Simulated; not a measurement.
# Anisole (C7H8O): single points with varied inputs, part 2 of 2

Gaussian basis; the settings change from run to run. Earlier steps stand in the parts before.

**7. B97M-V/aug-pcseg-2**

in.yaml reads:

```yaml
crystal:
  periodic: [false, false, false]
  atoms:
    - {symbol: C, position_ang: [2.042113, -1.703162, -0.242863]}
    - {symbol: O, position_ang: [0.846736, -1.584624, 0.486726]}
    - {symbol: C, position_ang: [0.081875, -0.489170, 0.272266]}
    - {symbol: C, position_ang: [0.401529, 0.526755, -0.622063]}
    - {symbol: C, position_ang: [-0.458866, 1.609215, -0.763123]}
    - {symbol: C, position_ang: [-1.627460, 1.690799, -0.027714]}
    - {symbol: C, position_ang: [-1.938506, 0.670114, 0.863887]}
    - {symbol: C, position_ang: [-1.094529, -0.412051, 1.015928]}
    - {symbol: H, position_ang: [2.500270, -2.639118, 0.072548]}
    - {symbol: H, position_ang: [2.728594, -0.876664, -0.028100]}
    - {symbol: H, position_ang: [1.853415, -1.740868, -1.321500]}
    - {symbol: H, position_ang: [1.309320, 0.486757, -1.208924]}
    - {symbol: H, position_ang: [-0.202088, 2.396937, -1.462599]}
    - {symbol: H, position_ang: [-2.291431, 2.538559, -0.144807]}
    - {symbol: H, position_ang: [-2.850656, 0.718591, 1.447963]}
    - {symbol: H, position_ang: [-1.323317, -1.214872, 1.706574]}
basis:
  gaussian: {orbitals: aug-pcseg-2}
hamiltonian: {xc: {name: B97M-V}}
```

Run with:

```bash
$ dft run in.yaml --threads 2 --pin off --events-out ev --progress --plain --max-ram 32768MiB --backend cuda --devices 0, --max-vram 18GiB
```

Output (excerpt; [...] marks lines left out):

```text
Functional definition: B97M-V
  name "B97M-V"
  cite "Mardirossian & Head-Gordon, J. Chem. Phys. 142, 074111 (2015) doi:10.1063/1.4907719"
  cite "Becke, J. Chem. Phys. 107, 8554 (1997) doi:10.1063/1.475007"
  cite "Vydrov & Van Voorhis, J. Chem. Phys. 133, 244103 (2010) doi:10.1063/1.3521275"
  # Of w^i u^j: cxij and so on, Table III.
[...]
  gx(w, u) = cx00 + cx01*u + cx02*u^2 + (cx10 + cx11*u)*w
  gss(w, u) = css00 + css02*u^2 + css10*w + (css32*w^3 + css42*w^4)*u^2
  gos(w, u) = cos00 + cos01*u + cos03*u^3 + cos10*w + cos32*w^3*u^2
[...]
      + integral(e_c_pw_mod_opposite_spin*gos(b97_w_opposite, b97_u_opposite)) + vv10(b, c)
2099 factors; their error is unknown
[...]
mean field -9439.10055339 eV, -346.8805472849 hartree, gradient 3.3e-5 eV, S^2 0.000000; 0 other end points of the search recorded, 5 dependent functions left out
reference -9439.10068696 eV, -346.8805521937 hartree; 29, 29 occupied and 518, 518 virtual orbitals, 2099 factors
Total energy: -9439.10068696 eV, -346.8805521937 hartree
```

It took 16 s on 1 × H100 (card shared with other runs) with 2 threads of AMD EPYC 7R13, shared host; peak host memory 1.2 GiB.

**8. PBE/aug-cc-pVDZ**

Set apart from the defaults: charge +1, multiplicity 2, finite nuclei, a point charge of 2.00 e beside it.

Changes to in.yaml since step 7:

```diff
@@ -20,3 +20,6 @@
 basis:
-  gaussian: {orbitals: aug-pcseg-2}
-hamiltonian: {xc: {name: B97M-V}}
+  gaussian: {orbitals: aug-cc-pVDZ, nuclear_model: gaussian, point_charges: [{charge: 2.00, position_ang: [6.337, 0.956, 0.140]}]}
+total_charge: 1
+magnetization: {spin_polarized: true, initial_magnetization: 1}
+hamiltonian: {xc: {name: PBE}}
+output: {forces: true}
```

Run with:

```bash
$ dft run in.yaml --threads 2 --pin off --events-out ev --progress --plain --max-ram 32768MiB --backend cpu
```

Output (excerpt; [...] marks lines left out):

```text
Functional definition: PBE
  name "PBE"
  cite "Perdew, Burke & Ernzerhof, Phys. Rev. Lett. 77, 3865 (1996) doi:10.1103/PhysRevLett.77.3865"
  parent pbe
[...]
2281 factors; their error is unknown
[...]
mean field -9412.86788748 eV, -345.9165145937 hartree, gradient 4.0e-5 eV, S^2 0.754630; 6 other end points of the search recorded, 0 dependent functions left out
[...]
reference -9412.86799181 eV, -345.9165184278 hartree; 29, 28 occupied and 227, 228 virtual orbitals, 2281 factors
Total energy: -9412.86799181 eV, -345.9165184278 hartree
Atom 0 at     2.042113    -1.703162    -0.242863 Å, force     0.551053    -0.644149    -0.483995 eV/Å
Atom 1 at     0.846736    -1.584624     0.486726 Å, force    -1.064642     0.870308     0.307156 eV/Å
Atom 2 at     0.081875    -0.489170     0.272266 Å, force     1.084137    -1.203722    -0.012591 eV/Å
[...]
Atom 6 at    -1.938506     0.670114     0.863887 Å, force    -0.450039    -0.664791     0.748184 eV/Å
Atom 7 at    -1.094529    -0.412051     1.015928 Å, force    -1.366761    -0.122940     0.981053 eV/Å
Atom 8 at     2.500270    -2.639118     0.072548 Å, force     0.112662    -0.419749     0.150006 eV/Å
Atom 9 at     2.728594    -0.876664    -0.028100 Å, force     0.247210     0.520217     0.202162 eV/Å
Atom 10 at     1.853415    -1.740868    -1.321500 Å, force    -0.128636    -0.046849    -0.357088 eV/Å
Atom 11 at     1.309320     0.486757    -1.208924 Å, force     0.309986     0.017251    -0.380002 eV/Å
Atom 12 at    -0.202088     2.396937    -1.462599 Å, force     0.083723     0.353737    -0.347888 eV/Å
Atom 13 at    -2.291431     2.538559    -0.144807 Å, force    -0.364668     0.434917    -0.063342 eV/Å
Atom 14 at    -2.850656     0.718591     1.447963 Å, force    -0.418128     0.002697     0.265665 eV/Å
Atom 15 at    -1.323317    -1.214872     1.706574 Å, force    -0.187484    -0.394924     0.361343 eV/Å
Dipole moment:    -0.575210     0.202038    -0.108443 e Å
```

It took 26 s on 2 threads of AMD EPYC 7R13, shared host; peak memory 0.76 GiB.

Largest force 2.136 eV/Å, ⟨S²⟩ 0.755.

**9. PBE/def2-mTZVPP**

Options: atoms shaken by 0.15 Å, density fitting with cc-pVTZ-jkfit.

in.yaml reads:

```yaml
crystal:
  periodic: [false, false, false]
  atoms:
    - {symbol: C, position_ang: [2.062558, -1.842387, -0.192945]}
    - {symbol: O, position_ang: [0.619828, -1.613770, 0.586094]}
    - {symbol: C, position_ang: [0.272931, -0.267647, 0.128419]}
    - {symbol: C, position_ang: [0.502498, 0.763861, -0.591003]}
    - {symbol: C, position_ang: [-0.239118, 1.564806, -0.749271]}
    - {symbol: C, position_ang: [-1.681654, 1.873083, -0.216086]}
    - {symbol: C, position_ang: [-1.824983, 0.949531, 0.862667]}
    - {symbol: C, position_ang: [-1.078636, -0.468364, 1.109030]}
    - {symbol: H, position_ang: [2.585315, -2.426626, 0.032158]}
    - {symbol: H, position_ang: [2.710643, -0.840537, 0.066024]}
    - {symbol: H, position_ang: [1.868522, -1.709650, -1.019578]}
    - {symbol: H, position_ang: [1.376647, 0.636653, -1.057796]}
    - {symbol: H, position_ang: [-0.162480, 2.663226, -1.779038]}
    - {symbol: H, position_ang: [-2.393436, 2.449358, -0.230098]}
    - {symbol: H, position_ang: [-3.064216, 0.714408, 1.156282]}
    - {symbol: H, position_ang: [-1.219355, -1.230434, 1.852912]}
basis:
  gaussian: {orbitals: def2-mTZVPP, fitting: {mean_field: cc-pVTZ-jkfit}}
hamiltonian: {xc: {name: PBE}}
output: {forces: true}
```

Launched as before.

Output (excerpt; [...] marks lines left out):

```text
Functional definition: PBE
  name "PBE"
  cite "Perdew, Burke & Ernzerhof, Phys. Rev. Lett. 77, 3865 (1996) doi:10.1103/PhysRevLett.77.3865"
  parent pbe
[...]
872 factors; integrals over basis functions are off by at most 1.4e-1 eV
[...]
mean field -9410.67489594 eV, -345.8359236412 hartree, gradient 3.9e-5 eV, S^2 0.000000; 0 other end points of the search recorded, 0 dependent functions left out
[...]
reference -9410.67493847 eV, -345.8359252044 hartree; 29, 29 occupied and 168, 168 virtual orbitals, 872 factors
Total energy: -9410.67493847 eV, -345.8359252044 hartree
Atom 0 at     2.062558    -1.842387    -0.192945 Å, force    -9.781456    17.097280    10.176791 eV/Å
Atom 1 at     0.619828    -1.613770     0.586094 Å, force     6.177530     1.164080    -4.218824 eV/Å
Atom 2 at     0.272931    -0.267647     0.128419 Å, force    -8.582957   -10.717408    11.926845 eV/Å
[...]
Atom 6 at    -1.824983     0.949531     0.862667 Å, force    -4.322069    -5.776120     0.692884 eV/Å
Atom 7 at    -1.078636    -0.468364     1.109030 Å, force     1.658279     9.280527    -5.429757 eV/Å
Atom 8 at     2.585315    -2.426626     0.032158 Å, force    12.885305   -16.697277     6.418832 eV/Å
Atom 9 at     2.710643    -0.840537     0.066024 Å, force    -1.385365    -1.877380    -0.168152 eV/Å
Atom 10 at     1.868522    -1.709650    -1.019578 Å, force    -3.725120     1.502825   -15.383314 eV/Å
Atom 11 at     1.376647     0.636653    -1.057796 Å, force     3.906367     0.308208    -2.531409 eV/Å
Atom 12 at    -0.162480     2.663226    -1.779038 Å, force     0.635794    -3.134263     2.631890 eV/Å
Atom 13 at    -2.393436     2.449358    -0.230098 Å, force    -6.919517     7.151829    -1.561788 eV/Å
Atom 14 at    -3.064216     0.714408     1.156282 Å, force     3.190081     1.337350    -0.012992 eV/Å
Atom 15 at    -1.219355    -1.230434     1.852912 Å, force    -0.152595    -0.155167     0.239108 eV/Å
Dipole moment:     0.417930    -0.157148    -0.248100 e Å
```

Wall time 3.3 s (2 threads of AMD EPYC 7R13, shared host).

Largest force 36.467 eV/Å, dipole 2.45 D.

**10. B97M-V/def2-TZVP**

Options: unrestricted orbitals, the search for lower states set to off.

in.yaml reads:

```yaml
crystal:
  periodic: [false, false, false]
  atoms:
    - {symbol: C, position_ang: [2.042113, -1.703162, -0.242863]}
    - {symbol: O, position_ang: [0.846736, -1.584624, 0.486726]}
    - {symbol: C, position_ang: [0.081875, -0.489170, 0.272266]}
    - {symbol: C, position_ang: [0.401529, 0.526755, -0.622063]}
    - {symbol: C, position_ang: [-0.458866, 1.609215, -0.763123]}
    - {symbol: C, position_ang: [-1.627460, 1.690799, -0.027714]}
    - {symbol: C, position_ang: [-1.938506, 0.670114, 0.863887]}
    - {symbol: C, position_ang: [-1.094529, -0.412051, 1.015928]}
    - {symbol: H, position_ang: [2.500270, -2.639118, 0.072548]}
    - {symbol: H, position_ang: [2.728594, -0.876664, -0.028100]}
    - {symbol: H, position_ang: [1.853415, -1.740868, -1.321500]}
    - {symbol: H, position_ang: [1.309320, 0.486757, -1.208924]}
    - {symbol: H, position_ang: [-0.202088, 2.396937, -1.462599]}
    - {symbol: H, position_ang: [-2.291431, 2.538559, -0.144807]}
    - {symbol: H, position_ang: [-2.850656, 0.718591, 1.447963]}
    - {symbol: H, position_ang: [-1.323317, -1.214872, 1.706574]}
basis:
  gaussian: {orbitals: def2-TZVP}
magnetization: {spin_polarized: true, initial_magnetization: 0}
hamiltonian: {xc: {name: B97M-V}}
scf: {lower_state_search: off}
```

Run with:

```bash
$ dft run in.yaml --threads 2 --pin off --events-out ev --progress --plain --max-ram 32768MiB --backend cuda --devices 0, --max-vram 18GiB
```

Output (excerpt; [...] marks lines left out):

```text
Functional definition: B97M-V
  name "B97M-V"
  cite "Mardirossian & Head-Gordon, J. Chem. Phys. 142, 074111 (2015) doi:10.1063/1.4907719"
  cite "Becke, J. Chem. Phys. 107, 8554 (1997) doi:10.1063/1.475007"
  cite "Vydrov & Van Voorhis, J. Chem. Phys. 133, 244103 (2010) doi:10.1063/1.3521275"
  # Of w^i u^j: cxij and so on, Table III.
[...]
  gx(w, u) = cx00 + cx01*u + cx02*u^2 + (cx10 + cx11*u)*w
  gss(w, u) = css00 + css02*u^2 + css10*w + (css32*w^3 + css42*w^4)*u^2
  gos(w, u) = cos00 + cos01*u + cos03*u^3 + cos10*w + cos32*w^3*u^2
[...]
      + integral(e_c_pw_mod_opposite_spin*gos(b97_w_opposite, b97_u_opposite)) + vv10(b, c)
[...]
1763 factors; their error is unknown
[...]
mean field -9439.39496792 eV, -346.8913668194 hartree, gradient 5.5e-6 eV, S^2 0.000000; 0 other end points of the search recorded, 0 dependent functions left out
reference -9439.39503645 eV, -346.8913693378 hartree; 29, 29 occupied and 267, 267 virtual orbitals, 1763 factors
Total energy: -9439.39503645 eV, -346.8913693378 hartree
Checks for a lower state left out: stability, starts, cluster_reference, orbital_swaps, neighbouring_geometries, increment
```

Run time: 7 s. Hardware: 1 × H100 (card shared with other runs) with 2 threads of AMD EPYC 7R13, shared host; peak host memory 0.92 GiB.

⟨S²⟩ 0.000.

**11. All runs side by side**

| level | charge | multiplicity | geometry | functions | energy (eV) | time |
| --- | --- | --- | --- | --- | --- | --- |
| SVWN5/x2c-TZVPPall | -1 | 2 | relaxed | 360 | -9359.997 | 25 s |
| CCSD/6-31++G** | 0 | 3 | relaxed | 200 | -9404.850 | 1.9 min |
| CCSD/STO-3G | 0 | 1 | relaxed | 48 | -9274.563 | 0.95 s |
| wPBEh/def2-SVPD | 0 | 1 | relaxed | 227 | -9419.549 | 7 s |
| B97M-V/aug-cc-pVTZ | 0 | 1 | relaxed | 552 | -9439.321 | 14 s |
| B97M-V/aug-pcseg-2 | 0 | 1 | relaxed | 552 | -9439.101 | 16 s |
| PBE/aug-cc-pVDZ | 1 | 2 | relaxed, point charge | 256 | -9412.868 | 26 s |
| PBE/def2-mTZVPP | 0 | 1 | shaken | 197 | -9410.675 | 3.3 s |
| B97M-V/def2-TZVP | 0 | 1 | relaxed | 296 | -9439.395 | 7 s |

**12. Results**

This closing draws on all 2 parts.

| quantity | value |
| --- | --- |
| runs | 9 |
| quickest | CCSD/STO-3G, 0.95 s |
| slowest | CCSD/6-31++G**, 1.9 min |
| spread of total energies, same state and geometry | 164.8 eV |

What this shows: CCSD/6-31++G** took 120 times as long as CCSD/STO-3G. The jobs differ in tasks and options as well as level. Total energies at one charge and spin differ by 165 eV between levels, so only differences within one level mean anything.
